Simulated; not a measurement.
Problem. HgSe (zinc blende, F-43m) is relaxed with PBE in a plane-wave PAW code. What lattice parameters of the conventional cell result?

Solution. a = 6.260 Å.

Problem. Is it a metal or does it have a gap at this level?

Solution. No gap at this level.

Measured, for comparison: a (Å) 6.085 [room temperature; 293 K; as given in arXiv:0908.2634] against 6.260. The calculation is for a static lattice.

The PBE relaxation kept the symmetry of its start; phonons on a q-mesh show no instability. Scalar-relativistic: spin–orbit coupling is off unless named, which matters more the heavier the elements.

Potentials: the later of the program's two PAW sets.
